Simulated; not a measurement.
# AlN (triplet): from Hartree-Fock to the top rungs at distance Al1–N2 = 1.406 Å, cc-pVDZ, part 2 of 2

Gaussian basis; cc-pVDZ, core rule «outside noble gas», up to 6 orbitals frozen.

### Step 11. CASSCF and MRCISD+Q, 4 electrons in 4 orbitals

Contents of in.yaml:

```yaml
crystal:
  periodic: [false, false, false]
  atoms:
    - {symbol: Al, position_ang: [0.000000, 0.000000, 0.000000]}
    - {symbol: N, position_ang: [0.000000, 0.000000, 1.406000]}
basis:
  gaussian: {orbitals: cc-pVDZ}
magnetization: {spin_polarized: false, initial_magnetization: 2}
correlation: {method: fic_mrcisd_q, electrons: outside_noble_gas, active_space: {window: {electrons: 4, orbitals: 4}}}
```

The run is started by

```sh
$ dft run in.yaml --threads 1 --pin off --events-out ev --progress --plain --max-ram 8192MiB --backend cpu
```

The program printed, cut to the lines that bear on the results:

```text
Functional definition: HF
  name "HF"
  cite "Fock, Z. Phys. 61, 126 (1930) doi:10.1007/BF01340294"
  parent pbe
[...]
318 factors; integrals over basis functions are off by at most 4.9e-4 eV
[...]
mean field -8058.14410620 eV, -296.1313338967 hartree, gradient 2.8e-6 eV, S^2 2.000000; 16 other end points of the search recorded, 0 dependent functions left out
reference -8058.14410620 eV, -296.1313338967 hartree; 11, 9 occupied and 21, 23 virtual orbitals, 318 factors
state -8058.64712753 eV, -296.1498195896 hartree
contracted CI cycle   1: correlation 0.00000000 eV, 0.0000000000 hartree, residual 1.80e1 eV
contracted CI cycle   2: correlation -4.03344757 eV, -0.1482264641 hartree, residual 2.76e0 eV
contracted CI cycle   3: correlation -4.19033744 eV, -0.1539920607 hartree, residual 9.47e-1 eV
contracted CI cycle   4: correlation -4.21095557 eV, -0.1547497630 hartree, residual 2.75e-1 eV
contracted CI cycle   5: correlation -4.21266824 eV, -0.1548127022 hartree, residual 8.24e-2 eV
contracted CI cycle   6: correlation -4.21281663 eV, -0.1548181557 hartree, residual 2.74e-2 eV
contracted CI cycle   7: correlation -4.21283435 eV, -0.1548188068 hartree, residual 1.07e-2 eV
contracted CI cycle   8: correlation -4.21283752 eV, -0.1548189233 hartree, residual 5.41e-3 eV
contracted CI cycle   9: correlation -4.21283847 eV, -0.1548189582 hartree, residual 2.97e-3 eV
contracted CI cycle  10: correlation -4.21283872 eV, -0.1548189673 hartree, residual 1.22e-3 eV
state -8058.64712753 eV, -296.1498195896 hartree; corrected -8063.20062983 eV, -296.3171577125 hartree
Total energy: -8063.20062983 eV, -296.3171577125 hartree
```

Run time: 2.1 s. Hardware: 1 thread of AMD EPYC 7R13, shared host.

From the report: 16 determinants; active occupations 1.92, 1.00, 1.00, 0.08.

### Step 12. CASSCF and NEVPT2, 4 electrons in 4 orbitals

in.yaml, as its differences from that of step 11:

```diff
@@ -8,2 +8,2 @@
 magnetization: {spin_polarized: false, initial_magnetization: 2}
-correlation: {method: fic_mrcisd_q, electrons: outside_noble_gas, active_space: {window: {electrons: 4, orbitals: 4}}}
+correlation: {method: sc_nevpt2, electrons: outside_noble_gas, active_space: {window: {electrons: 4, orbitals: 4}}}
```

The command is unchanged.

The program printed, cut to the lines that bear on the results:

```text
Functional definition: HF
  name "HF"
  cite "Fock, Z. Phys. 61, 126 (1930) doi:10.1007/BF01340294"
  parent pbe
[...]
318 factors; integrals over basis functions are off by at most 4.9e-4 eV
[...]
mean field -8058.14410620 eV, -296.1313338967 hartree, gradient 2.8e-6 eV, S^2 2.000000; 16 other end points of the search recorded, 0 dependent functions left out
reference -8058.14410620 eV, -296.1313338967 hartree; 11, 9 occupied and 21, 23 virtual orbitals, 318 factors
state -8058.64712753 eV, -296.1498195896 hartree
state -8058.64712753 eV, -296.1498195896 hartree; corrected -8062.42933782 eV, -296.2888132540 hartree
Total energy: -8062.42933782 eV, -296.2888132540 hartree
```

It took 1.7 s on 1 thread of AMD EPYC 7R13, shared host.

From the report: 16 determinants; active occupations 1.92, 1.00, 1.00, 0.08.

### Step 13. CASSCF and MRCISD+Q, 8 electrons in 8 orbitals

Contents of in.yaml:

```yaml
crystal:
  periodic: [false, false, false]
  atoms:
    - {symbol: Al, position_ang: [0.000000, 0.000000, 0.000000]}
    - {symbol: N, position_ang: [0.000000, 0.000000, 1.406000]}
basis:
  gaussian: {orbitals: cc-pVDZ}
magnetization: {spin_polarized: false, initial_magnetization: 2}
correlation: {method: fic_mrcisd_q, electrons: outside_noble_gas, active_space: {window: {electrons: 8, orbitals: 8}, shells: [{species: Al, l: s, shell: 3}, {species: Al, l: p, shell: 3}, {species: "N", l: s, shell: 2}, {species: "N", l: p, shell: 2}]}}
```

Same command.

The program printed, cut to the lines that bear on the results:

```text
Functional definition: HF
  name "HF"
  cite "Fock, Z. Phys. 61, 126 (1930) doi:10.1007/BF01340294"
  parent pbe
[...]
574 factors; integrals over basis functions are off by at most 1.4e-7 eV
[...]
mean field -8058.14428089 eV, -296.1313403164 hartree, gradient 3.1e-6 eV, S^2 2.000000; 16 other end points of the search recorded, 0 dependent functions left out
reference -8058.14428089 eV, -296.1313403164 hartree; 11, 9 occupied and 21, 23 virtual orbitals, 574 factors
state -8060.19025762 eV, -296.2065285745 hartree
contracted CI cycle   1: correlation 0.00000000 eV, 0.0000000000 hartree, residual 1.59e1 eV
contracted CI cycle   2: correlation -3.00725362 eV, -0.1105145321 hartree, residual 3.11e0 eV
contracted CI cycle   3: correlation -3.13541837 eV, -0.1152244997 hartree, residual 7.69e-1 eV
contracted CI cycle   4: correlation -3.14477775 eV, -0.1155684508 hartree, residual 2.37e-1 eV
contracted CI cycle   5: correlation -3.14558734 eV, -0.1155982025 hartree, residual 7.18e-2 eV
contracted CI cycle   6: correlation -3.14565537 eV, -0.1156007025 hartree, residual 1.96e-2 eV
contracted CI cycle   7: correlation -3.14566106 eV, -0.1156009118 hartree, residual 5.24e-3 eV
contracted CI cycle   8: correlation -3.14566146 eV, -0.1156009265 hartree, residual 1.39e-3 eV
state -8060.19025762 eV, -296.2065285745 hartree; corrected -8063.50613610 eV, -296.3283848608 hartree
Total energy: -8063.50613610 eV, -296.3283848608 hartree
Checks for a lower state left out: starts, orbital_swaps
```

Run time: 4 s. Hardware: 1 thread of AMD EPYC 7R13, shared host.

From the report: 1,216 determinants; active occupations 1.99, 1.95, 1.95, 1.02, 0.98, 0.05, 0.03, 0.02.

### Step 14. CASSCF and MRCISD+Q(relaxed), 8 electrons in 8 orbitals

Contents of in.yaml:

```yaml
crystal:
  periodic: [false, false, false]
  atoms:
    - {symbol: Al, position_ang: [0.000000, 0.000000, 0.000000]}
    - {symbol: N, position_ang: [0.000000, 0.000000, 1.406000]}
basis:
  gaussian: {orbitals: cc-pVDZ}
magnetization: {spin_polarized: false, initial_magnetization: 2}
correlation: {method: fic_mrcisd_q_relaxed, electrons: outside_noble_gas, active_space: {window: {electrons: 8, orbitals: 8}, shells: [{species: Al, l: s, shell: 3}, {species: Al, l: p, shell: 3}, {species: "N", l: s, shell: 2}, {species: "N", l: p, shell: 2}]}}
```

The command is unchanged.

The program printed, cut to the lines that bear on the results:

```text
Functional definition: HF
  name "HF"
  cite "Fock, Z. Phys. 61, 126 (1930) doi:10.1007/BF01340294"
  parent pbe
[...]
574 factors; integrals over basis functions are off by at most 1.4e-7 eV
[...]
mean field -8058.14428089 eV, -296.1313403164 hartree, gradient 3.1e-6 eV, S^2 2.000000; 16 other end points of the search recorded, 0 dependent functions left out
reference -8058.14428089 eV, -296.1313403164 hartree; 11, 9 occupied and 21, 23 virtual orbitals, 574 factors
state -8060.19025762 eV, -296.2065285745 hartree
contracted CI cycle   1: correlation -0.00000000 eV, -0.0000000000 hartree, residual 1.59e1 eV
contracted CI cycle   2: correlation -3.00725362 eV, -0.1105145321 hartree, residual 3.38e0 eV
contracted CI cycle   3: correlation -3.15558902 eV, -0.1159657574 hartree, residual 1.25e0 eV
[...]
contracted CI cycle   7: correlation -3.19721944 eV, -0.1174956473 hartree, residual 1.48e-1 eV
contracted CI cycle   8: correlation -3.19763838 eV, -0.1175110430 hartree, residual 8.31e-2 eV
contracted CI cycle   9: correlation -3.19778112 eV, -0.1175162887 hartree, residual 4.31e-2 eV
contracted CI cycle  10: correlation -3.19781592 eV, -0.1175175676 hartree, residual 2.54e-2 eV
contracted CI cycle  11: correlation -3.19782707 eV, -0.1175179773 hartree, residual 1.29e-2 eV
contracted CI cycle  12: correlation -3.19782983 eV, -0.1175180787 hartree, residual 6.14e-3 eV
contracted CI cycle  13: correlation -3.19783050 eV, -0.1175181033 hartree, residual 3.18e-3 eV
contracted CI cycle  14: correlation -3.19783066 eV, -0.1175181092 hartree, residual 1.71e-3 eV
contracted CI cycle  15: correlation -3.19783071 eV, -0.1175181111 hartree, residual 8.09e-4 eV
state -8060.19025762 eV, -296.2065285745 hartree; corrected -8063.57257393 eV, -296.3308264062 hartree
Total energy: -8063.57257393 eV, -296.3308264062 hartree
Checks for a lower state left out: starts, orbital_swaps
```

Wall time 4.4 s (1 thread of AMD EPYC 7R13, shared host).

From the report: 1,216 determinants; active occupations 1.99, 1.95, 1.95, 1.02, 0.98, 0.05, 0.03, 0.02.

### Step 15. CASSCF and NEVPT2, 8 electrons in 8 orbitals

Contents of in.yaml:

```yaml
crystal:
  periodic: [false, false, false]
  atoms:
    - {symbol: Al, position_ang: [0.000000, 0.000000, 0.000000]}
    - {symbol: N, position_ang: [0.000000, 0.000000, 1.406000]}
basis:
  gaussian: {orbitals: cc-pVDZ}
magnetization: {spin_polarized: false, initial_magnetization: 2}
correlation: {method: sc_nevpt2, electrons: outside_noble_gas, active_space: {window: {electrons: 8, orbitals: 8}, shells: [{species: Al, l: s, shell: 3}, {species: Al, l: p, shell: 3}, {species: "N", l: s, shell: 2}, {species: "N", l: p, shell: 2}]}}
```

Same command.

The program printed, cut to the lines that bear on the results:

```text
Functional definition: HF
  name "HF"
  cite "Fock, Z. Phys. 61, 126 (1930) doi:10.1007/BF01340294"
  parent pbe
[...]
574 factors; integrals over basis functions are off by at most 1.4e-7 eV
[...]
mean field -8058.14428089 eV, -296.1313403164 hartree, gradient 3.1e-6 eV, S^2 2.000000; 16 other end points of the search recorded, 0 dependent functions left out
reference -8058.14428089 eV, -296.1313403164 hartree; 11, 9 occupied and 21, 23 virtual orbitals, 574 factors
state -8060.19025762 eV, -296.2065285745 hartree
state -8060.19025762 eV, -296.2065285745 hartree; corrected -8062.80244757 eV, -296.3025247843 hartree
Total energy: -8062.80244757 eV, -296.3025247843 hartree
Checks for a lower state left out: starts, orbital_swaps
```

Run time: 4 s. Hardware: 1 thread of AMD EPYC 7R13, shared host.

From the report: 1,216 determinants; active occupations 1.99, 1.95, 1.95, 1.02, 0.98, 0.05, 0.03, 0.02.

### Step 16. Full CI

Contents of in.yaml:

```yaml
crystal:
  periodic: [false, false, false]
  atoms:
    - {symbol: Al, position_ang: [0.000000, 0.000000, 0.000000]}
    - {symbol: N, position_ang: [0.000000, 0.000000, 1.406000]}
basis:
  gaussian: {orbitals: cc-pVDZ}
magnetization: {spin_polarized: false, initial_magnetization: 2}
correlation: {method: fci, electrons: outside_noble_gas}
```

The run is started by

```sh
$ dft run in.yaml --threads 2 --pin off --events-out ev --progress --plain --max-ram 24576MiB --backend cuda --devices 0, --max-vram 18GiB
```

The program printed, cut to the lines that bear on the results:

```text
Functional definition: HF
  name "HF"
  cite "Fock, Z. Phys. 61, 126 (1930) doi:10.1007/BF01340294"
  parent pbe
[...]
574 factors; integrals over basis functions are off by at most 1.4e-7 eV
[...]
mean field -8058.14428089 eV, -296.1313403164 hartree, gradient 3.1e-6 eV, S^2 2.000000; 16 other end points of the search recorded, 0 dependent functions left out
[...]
determinant -8058.14428089 eV, -296.1313403164 hartree, with singles and doubles -8063.31443806 eV, -296.3213400877 hartree
determinant -8057.83481518 eV, -296.1199676614 hartree, with singles and doubles -8062.88838056 eV, -296.3056827637 hartree
determinant -8058.14428089 eV, -296.1313403164 hartree, with singles and doubles -8063.31703795 eV, -296.3214356319 hartree
determinant -8057.83481518 eV, -296.1199676614 hartree, with singles and doubles -8062.89528911 eV, -296.3059366480 hartree
6 core orbitals not correlated: weight in the atoms' cores, before any rotation towards them, 0.999 or more for the frozen orbitals, at most 0.000 for the correlated occupied ones
reference -8058.14428089 eV, -296.1313403164 hartree; 5, 3 occupied and 21, 23 virtual orbitals, 574 factors
state -8063.55149131 eV, -296.3300516341 hartree
Total energy: -8063.55149131 eV, -296.3300516341 hartree
```

Wall time 29 s (1 × H100 (card shared with other runs) with 2 threads of AMD EPYC 7R13, shared host); peak host memory 0.79 GiB.

From the report: 55,874,896 determinants, symmetry B2.

### Step 17. How many determinants matter

Natural occupations of the FCI state about the gap (report; correlated orbitals 1 to 10): 1.970, 1.922, 1.888, 1.014, 0.985, 0.069, 0.047, 0.025, 0.014, 0.011. The count of effectively unpaired electrons, Σ n²(2 − n)², is 2.10; a single determinant of this spin has 2.

### Step 18. All levels against the top one

The yardstick is full CI for this spin, exact in this basis with these frozen cores. Rows without a time come out of other runs: HF, MP2 and CCSD of CCSD(T), CCSDT of CCSDT(Q), CASSCF and MRCISD of the multireference runs. The times of RCCSD(T), UCCSD(T) include forces.

Differences are taken before rounding.

| method | energy from the lowest RHF (meV) | from FCI (meV) | time |
| --- | --- | --- | --- |
| RHF | 0.0 | +5407.4 |  |
| UHF | -197.0 | +5210.3 | 0.67 s |
| RMP2 | -4122.3 | +1285.1 |  |
| UMP2 | -4186.7 | +1220.7 |  |
| CISD | -4769.5 | +637.9 | 1.5 s |
| RCCSD | -5172.8 | +234.6 |  |
| UCCSD | -5176.7 | +230.7 |  |
| RCCSD(T) | -5335.4 | +72.0 | 5 s |
| UCCSD(T) | -5335.7 | +71.7 | 3.6 s |
| BCCD(T) | -5343.4 | +64.0 | 4.5 s |
| RCCSDT | -5384.2 | +23.2 |  |
| UCCSDT | -5385.0 | +22.4 |  |
| RCCSDT(Q) | -5408.9 | -1.5 | 11 s |
| UCCSDT(Q) | -5409.1 | -1.7 | 8 s |
| RCCSDTQ | -5406.1 | +1.3 | 32 s (GPU) |
| UCCSDTQ | -5407.0 | +0.4 | 30 s (GPU) |
| CASSCF pair | -503.0 | +4904.4 |  |
| NEVPT2 pair | -4285.2 | +1122.2 | 1.7 s |
| MRCISD pair | -4715.9 | +691.5 |  |
| MRCISD+Q pair | -5056.5 | +350.9 | 2.1 s |
| CASSCF valence | -2046.2 | +3361.2 |  |
| NEVPT2 valence | -4658.3 | +749.0 | 4 s |
| MRCISD valence | -5191.8 | +215.6 |  |
| MRCISD+Q valence | -5362.0 | +45.4 | 4 s |
| MRCISD+Q(relaxed) valence | -5428.5 | -21.1 | 4.4 s |
| FCI | -5407.4 | 0 | 29 s (GPU) |

Some runs used a GPU and others CPU threads alone; cost is compared among the CPU runs only.

Among the levels timed on like hardware, those that no quicker one beats, quickest first: UHF (0.67 s, +5210.3 meV); CISD (1.5 s, +637.9 meV); MRCISD+Q pair (2.1 s, +350.9 meV); UCCSD(T) (3.6 s, +71.7 meV); MRCISD+Q valence (4 s, +45.4 meV); MRCISD+Q(relaxed) valence (4.4 s, -21.1 meV); UCCSDT(Q) (8 s, -1.7 meV); RCCSDT(Q) (11 s, -1.5 meV).

### Step 19. Summary of results

This closing draws on all 2 parts.

```
                         quantity                                                                              value
         FCI below the RHF energy                                                                         -5.4074 eV
                    RMP2 from FCI                                                                        +1285.1 meV
                    UMP2 from FCI                                                                        +1220.7 meV
                   RCCSD from FCI                                                                         +234.6 meV
                RCCSD(T) from FCI                                                                          +72.0 meV
                UCCSD(T) from FCI                                                                          +71.7 meV
               RCCSDT(Q) from FCI                                                                           -1.5 meV
               UCCSDT(Q) from FCI                                                                           -1.7 meV
             NEVPT2 pair from FCI                                                                        +1122.2 meV
           MRCISD+Q pair from FCI                                                                         +350.9 meV
          NEVPT2 valence from FCI                                                                         +749.0 meV
levels within 1 kcal/mol (43 meV)  RCCSDT, UCCSDT, RCCSDT(Q), UCCSDT(Q), RCCSDTQ, UCCSDTQ, MRCISD+Q(relaxed) valence
                    T1 diagnostic                                                                              0.099
   effectively unpaired electrons                                                                               2.10
```

In words: RCCSD(T) lands +72.0 meV from the yardstick (1.3 % of the correlation energy). MRCISD+Q(relaxed) valence falls below full CI: the +Q correction isn't variational, and the cores differ from full CI's. The occupations are near whole numbers, but T1 = 0.099 shows that the orbitals relax strongly. Of the multireference levels listed MRCISD+Q(relaxed) valence comes nearest in total energy (-21.1 meV), which doesn't show that its space is the better one. These misses are within one basis, not against nature; the frozen cores of restricted and unrestricted runs differ, which can shift their rows.

For cost: RCCSDT(Q) gets within 1.5 meV in 11 s; the quickest level in the cost chart, UHF, takes 0.67 s and misses by 5210.3 meV.
